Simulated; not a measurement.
Problem. CeO₂ (fluorite, Fm-3m) is relaxed with PBEsol in a plane-wave PAW code. What lattice parameters of the conventional cell result?

Solution. a = 5.399 Å.

Problem. Is it a metal or does it have a gap at this level?

Solution. A gap of 1.96 eV, indirect.

Measured, for comparison: a (Å) 5.391 [0 K or low temperature; 0 K; as given in arXiv:2411.06536] against 5.399. The calculation is for a static lattice.

The PBEsol relaxation kept the symmetry of its start. No spin polarisation was allowed. The 4f shell is in the valence. No Hubbard U is applied. Scalar-relativistic: spin–orbit coupling is off unless named, which matters more the heavier the elements.

Potentials: the earlier of the program's two PAW sets. The files were generated under PBE; for other functionals the program regenerates the frozen cores, and for LDA and PBEsol the local potential too.
